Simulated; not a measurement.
In the unnamed program at the PBE level (PAW), PtS$_{2}$ in the CdI2 type structure (P-3m1) relaxes to a = 3.577 Å, c = 6.466 Å. Pt has 6 nearest neighbours from 2.40 Å (octahedral); S has 3 nearest neighbours from 2.40 Å (trigonal pyramidal). Its formation energy from the elements is -0.38 eV/atom, with no fitted shifts.

It is gapped at this level: 1.46 eV (indirect).

Measured, for comparison: gap (eV) 0.70 [bulk, cited; temperature not stated; as given in Two-dimensional noble-metal chalcogenides and phosphochalcogenides, Angew. Chem. Int. Ed. (2020), anie201914886, PMC7463173] against 1.46 (no spin–orbit coupling); a (Å) 3.542 [temperature not stated; as given in Torbjörn Björkman, The Journal of Chemical Physics (2014), arXiv:1406.2436] against 3.577; c (Å) 5.036 [temperature not stated; as given in Torbjörn Björkman, The Journal of Chemical Physics (2014), arXiv:1406.2436] against 6.466 (so far off that another phase or state, or a fault of the measured value, is possible). The calculation is for a static lattice.

Symmetry was held in the PBE relaxation. No spin polarisation was allowed. The volume lies over 15 % above that of the usual cell of this phase: another minimum, or an error of the functional. A crystal of weakly bound layers computed without a dispersion correction: the cell and the soft elastic constants depend strongly on that. The references are the lowest solids computed at this level, not always the standard phases. Spin–orbit coupling is left out wherever it is not named.

Potentials: the earlier of the program's two PAW sets.
